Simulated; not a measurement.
# BH3 (singlet): correlated methods under varied settings

Aim: run BH3 (singlet) at one geometry under a spread of methods and options, and see what each costs and gives.

The runs use an electronic-structure code, Gaussian basis; the settings change from run to run.

29 further runs of the same task are left out: 6 for a known fault of the program, 9 that didn't finish, 14 set aside as unsound or not needed.

### 1 The geometry

The geometry is a PBE0/def2-TZVP stationary point (not a proven minimum) of the parent state, kept for this charge and spin.

4 atoms, charge 0, spin multiplicity 1.

Atoms are counted from 1 here; the program's logs count them from 0.

Bond lengths: B1–H2 1.281 Å, B1–H3 1.186 Å, B1–H4 1.281 Å. Angles: H2–B1–H3 117.7°, H2–B1–H4 49.8°, H3–B1–H4 117.7°.

### 2 MP2 on RHF/def2-SVPD

Input file in.yaml:

```yaml
crystal:
  periodic: [false, false, false]
  atoms:
    - {symbol: B, position_ang: [-0.114887, 0.000009, 0.089052]}
    - {symbol: H, position_ang: [0.311423, 0.539087, -0.991887]}
    - {symbol: H, position_ang: [0.609492, -0.000048, 1.028622]}
    - {symbol: H, position_ang: [0.311340, -0.539134, -0.991888]}
basis:
  gaussian: {orbitals: def2-SVPD}
magnetization: {spin_polarized: false}
correlation: {method: mp2, electrons: all}
```

Started as:

```bash
> dft run in.yaml --threads 1 --pin off --events-out ev --progress --plain --max-ram 2393MiB
```

What it wrote:

```text
Functional definition: HF
  name "HF"
  cite "Fock, Z. Phys. 61, 126 (1930) doi:10.1007/BF01340294"
  parent pbe
  exchange = exact_x
  correlation = 0
438 factors; integrals over basis functions are off by at most 1.1e-3 eV
mean field evaluation 1: about -712.4388 eV, gradient 1.0e1 eV
mean field evaluation 2: about -712.4385 eV, gradient 1.0e1 eV
mean field evaluation 4: about -712.9728 eV, gradient 6.2e-1 eV
mean field evaluation 8: about -712.9761 eV, gradient 6.6e-4 eV
mean field -712.97607047 eV, -26.2013873173 hartree, gradient 1.6e-6 eV, S^2 0.000000; 0 other end points of the search recorded, 0 dependent functions left out; unrestricted orbitals would lower it
mean field evaluation 16: about -713.4236 eV, gradient 1.3e-1 eV
reference -712.97607047 eV, -26.2013873173 hartree; 4, 4 occupied and 40, 40 virtual orbitals, 438 factors
second order -3.02376021 eV of doubles, -0.00000000 eV of singles
Total energy: -715.99983069 eV, -26.3125084556 hartree
```

Wall time 0.24 s (1 thread of Intel Xeon Platinum 8259CL at 2.50GHz, shared host).

### 3 HF/cc-pVDZ

Changes to in.yaml since step 2:

```diff
@@ -8,4 +8,6 @@
 basis:
-  gaussian: {orbitals: def2-SVPD}
+  gaussian: {orbitals: cc-pVDZ}
 magnetization: {spin_polarized: false}
-correlation: {method: mp2, electrons: all}
+hamiltonian: {xc: hf}
+scf: {lower_state_search: light}
+output: {orbitals: {seedname: orbitals}}
```

Launched as before.

What it wrote:

```text
Functional definition: HF
  name "HF"
  cite "Fock, Z. Phys. 61, 126 (1930) doi:10.1007/BF01340294"
  parent pbe
  exchange = exact_x
  correlation = 0
261 factors; integrals over basis functions are off by at most 1.3e-3 eV
mean field evaluation 1: about -712.9432 eV, gradient 1.0e1 eV
mean field evaluation 2: about -712.9432 eV, gradient 1.0e1 eV
mean field evaluation 4: about -713.4788 eV, gradient 6.0e-1 eV
mean field evaluation 8: about -713.4816 eV, gradient 2.3e-5 eV
mean field -713.48162250 eV, -26.2199660116 hartree, gradient 2.3e-5 eV, S^2 0.000000; 0 other end points of the search recorded, 0 dependent functions left out
reference -713.48162250 eV, -26.2199660116 hartree; 4, 4 occupied and 25, 25 virtual orbitals, 261 factors
Total energy: -713.48162250 eV, -26.2199660116 hartree
```

Run time: 0.12 s. Hardware: 1 thread of Intel Xeon Platinum 8259CL at 2.50GHz, shared host.

### 4 NEVPT2(2,10)/cc-pVDZ

Changes to in.yaml since step 3:

```diff
@@ -8,6 +8,3 @@
 basis:
-  gaussian: {orbitals: cc-pVDZ}
-magnetization: {spin_polarized: false}
-hamiltonian: {xc: hf}
-scf: {lower_state_search: light}
-output: {orbitals: {seedname: orbitals}}
+  gaussian: {orbitals: cc-pVDZ, point_charges: [{charge: 0.50, position_ang: [5.061, -0.084, -0.042]}]}
+correlation: {method: sc_nevpt2, electrons: all, active_space: {window: {electrons: 2, orbitals: 10}}}
```

The command is unchanged.

What it wrote:

```text
Functional definition: HF
  name "HF"
  cite "Fock, Z. Phys. 61, 126 (1930) doi:10.1007/BF01340294"
  parent pbe
  exchange = exact_x
  correlation = 0
261 factors; integrals over basis functions are off by at most 1.3e-3 eV
mean field evaluation 1: about -712.9600 eV, gradient 1.0e1 eV
mean field evaluation 2: about -712.9601 eV, gradient 1.0e1 eV
mean field evaluation 4: about -713.5055 eV, gradient 6.2e-1 eV
mean field evaluation 8: about -713.5085 eV, gradient 1.0e-6 eV
mean field -713.50848706 eV, -26.2209532659 hartree, gradient 2.4e-6 eV, S^2 0.000000; 0 other end points of the search recorded, 0 dependent functions left out; unrestricted orbitals would lower it
reference -713.50848706 eV, -26.2209532659 hartree; 4, 4 occupied and 25, 25 virtual orbitals, 261 factors
state -714.34849229 eV, -26.2518228889 hartree
state -714.34849229 eV, -26.2518228889 hartree; corrected -716.32097449 eV, -26.3243102728 hartree
state -714.34834411 eV, -26.2518174434 hartree
state -714.34834411 eV, -26.2518174434 hartree; corrected -716.32087956 eV, -26.3243067841 hartree
state -714.34849229 eV, -26.2518228889 hartree; corrected -716.32097449 eV, -26.3243102728 hartree
WARN: 1 active orbitals are nearly empty or full. The corrections depend on them more than the energy does, and are more stable in an active space without them
Total energy: -716.32097449 eV, -26.3243102728 hartree
```

It took 5.5 s on 1 thread of Intel Xeon Platinum 8259CL at 2.50GHz, shared host.

From the report: 100 determinants; active occupations 1.96, 0.03, 0.01, 0.00, 0.00, 0.00, 0.00, 0.00, 0.00, 0.00. The report marks this result as in doubt.

### 5 CCSD(T) on UHF/def2-TZVP

Input file in.yaml:

```yaml
crystal:
  periodic: [false, false, false]
  atoms:
    - {symbol: B, position_ang: [-0.114887, 0.000009, 0.089052]}
    - {symbol: H, position_ang: [0.311423, 0.539087, -0.991887]}
    - {symbol: H, position_ang: [0.609492, -0.000048, 1.028622]}
    - {symbol: H, position_ang: [0.311340, -0.539134, -0.991888]}
basis:
  gaussian: {orbitals: def2-TZVP}
magnetization: {spin_polarized: true, initial_magnetization: 0}
correlation: {method: ccsd_t, electrons: outside_noble_gas, diis_vectors: 2}
scf: {omitted_lower_state_checks: [cluster_reference]}
output: {forces: true}
```

The command is unchanged.

What it wrote:

```text
Functional definition: HF
  name "HF"
  cite "Fock, Z. Phys. 61, 126 (1930) doi:10.1007/BF01340294"
  parent pbe
  exchange = exact_x
  correlation = 0
these checks for a lower state are left out or cut short: cluster_reference
344 factors; integrals over basis functions are off by at most 9.1e-4 eV
mean field evaluation 1: about -713.1457 eV, gradient 7.7e0 eV
mean field evaluation 2: about -713.1458 eV, gradient 7.7e0 eV
mean field evaluation 4: about -713.7234 eV, gradient 4.4e-1 eV
mean field evaluation 8: about -713.7264 eV, gradient 5.1e-4 eV
mean field evaluation 16: about -714.1899 eV, gradient 1.8e0 eV
mean field evaluation 32: about -714.3412 eV, gradient 5.5e-4 eV
mean field evaluation 64: about -714.0701 eV, gradient 4.0e0 eV
mean field -714.34330039 eV, -26.2516320900 hartree, gradient 1.4e-6 eV, S^2 1.009008; 9 other end points of the search recorded, 0 dependent functions left out
1 core orbitals not correlated: weight in the atoms' cores, before any rotation towards them, 1.000 or more for the frozen orbitals, at most 0.000 for the correlated occupied ones
reference -714.34330039 eV, -26.2516320900 hartree; 3, 3 occupied and 45, 45 virtual orbitals, 344 factors
second order -2.66950095 eV of doubles, -0.00000000 eV of singles
cycle   1  -3.11364911 eV  change   -4.4e-1 eV  update   5.1e-2
cycle   2  -3.29237876 eV  change   -1.8e-1 eV  update   2.5e-2
cycle   3  -3.31696125 eV  change   -2.5e-2 eV  update   1.5e-2
cycle   4  -3.32879756 eV  change   -1.2e-2 eV  update   1.2e-2
cycle   5  -3.34844728 eV  change   -2.0e-2 eV  update   9.4e-3
cycle   6  -3.36805645 eV  change   -2.0e-2 eV  update   5.6e-3
cycle   7  -3.37692882 eV  change   -8.9e-3 eV  update   2.5e-3
cycle   8  -3.37964825 eV  change   -2.7e-3 eV  update   1.1e-3
cycle   9  -3.38026987 eV  change   -6.2e-4 eV  update   5.3e-4
cycle  10  -3.38051520 eV  change   -2.5e-4 eV  update   3.2e-4
cycle  11  -3.38066517 eV  change   -1.5e-4 eV  update   2.3e-4
cycle  12  -3.38088761 eV  change   -2.2e-4 eV  update   2.0e-4
cycle  13  -3.38123574 eV  change   -3.5e-4 eV  update   1.6e-4
cycle  14  -3.38158264 eV  change   -3.5e-4 eV  update   1.1e-4
cycle  15  -3.38174296 eV  change   -1.6e-4 eV  update   5.6e-5
cycle  16  -3.38179508 eV  change   -5.2e-5 eV  update   2.6e-5
cycle  17  -3.38180569 eV  change   -1.1e-5 eV  update   1.3e-5
cycle  18  -3.38180551 eV  change    1.8e-7 eV  update   7.4e-6
cycle  19  -3.38180195 eV  change    3.6e-6 eV  update   5.2e-6
cycle  20  -3.38179795 eV  change    4.0e-6 eV  update   4.2e-6
cycle  21  -3.38179298 eV  change    5.0e-6 eV  update   3.4e-6
cycle  22  -3.38178681 eV  change    6.2e-6 eV  update   2.8e-6
cycle  23  -3.38178160 eV  change    5.2e-6 eV  update   1.9e-6
cycle  24  -3.38177818 eV  change    3.4e-6 eV  update   1.2e-6
cycle  25  -3.38177747 eV  change    7.1e-7 eV  update   5.5e-7
cycle  26  -3.38177730 eV  change    1.7e-7 eV  update   2.8e-7
cycle  27  -3.38177732 eV  change   -2.3e-8 eV  update   1.6e-7
cycle  28  -3.38177741 eV  change   -8.6e-8 eV  update   1.4e-7
cycle  29  -3.38177756 eV  change   -1.6e-7 eV  update   1.2e-7
perturbative correction -0.15562813 eV, -0.0057192283 hartree
WARN: in the space of 8 natural orbitals, full CI finds another state of this spin 0.203 eV below this run's state, or below the method's energy where it doesn't find this run's state
WARN: the results are in doubt because among natural orbitals full CI differs from the method by +0.875 eV
the calculation of the forces begins
Total energy: -717.88070608 eV, -26.3816293514 hartree
Atom 0 at    -0.114887     0.000009     0.089052 Å, force    -0.020007     0.000002     0.033816 eV/Å
Atom 1 at     0.311423     0.539087    -0.991887 Å, force     0.008708    -0.039454    -0.013568 eV/Å
Atom 2 at     0.609492    -0.000048     1.028622 Å, force     0.002585    -0.000000    -0.006680 eV/Å
Atom 3 at     0.311340    -0.539134    -0.991888 Å, force     0.008714     0.039453    -0.013568 eV/Å
Dipole moment:     0.175743    -0.000013    -0.267520 e Å
In doubt: among natural orbitals full CI differs from the method by +0.875 eV
Checks for a lower state left out: cluster_reference
```

Run time: 3.9 s. Hardware: 1 thread of Intel Xeon Platinum 8259CL at 2.50GHz, shared host.

From the report: ⟨S²⟩ of the determinant 1.009 (pure singlet: 0.00); correlation -3.5374 eV; T1 0.018; largest double amplitude 0.21. The determinant is far from a pure spin state, so its energy mixes those of several spin states (harmless only where they are near-degenerate, as at dissociation). Mind the lines of doubt at the end of the log.

### 6 The runs in one table

Where basis and cores are those of an earlier FCI/cc-pVDZ run (-717.1363 eV), and the state is the same kind, the miss against it is given. † marks a result that the program doubts.

```
                                         level         correlated  functions  energy (eV)  from FCI (meV)    time
                          MP2 on RHF/def2-SVPD                all         44    -715.9998                  0.24 s
                                    HF/cc-pVDZ                            29    -713.4816          3654.7  0.12 s
NEVPT2(2,10)/cc-pVDZ (beside a point charge) †                all         29    -716.3210                   5.5 s
                    CCSD(T) on UHF/def2-TZVP †  outside noble gas         49    -717.8807                   3.9 s
```

### 7 Outcome

| quantity | value |
| --- | --- |
| runs | 4 |
| quickest | HF/cc-pVDZ, 0.12 s |
| slowest | NEVPT2(2,10)/cc-pVDZ (beside a point charge) †, 5.5 s |

Total energies in different bases, with other cores or another treatment of relativity can't be set against each other. NEVPT2(2,10)/cc-pVDZ (beside a point charge) † took 46 times as long as HF/cc-pVDZ; the jobs differ in more than the method. Hartree-Fock, CASSCF and CASCI lack dynamic correlation by design.
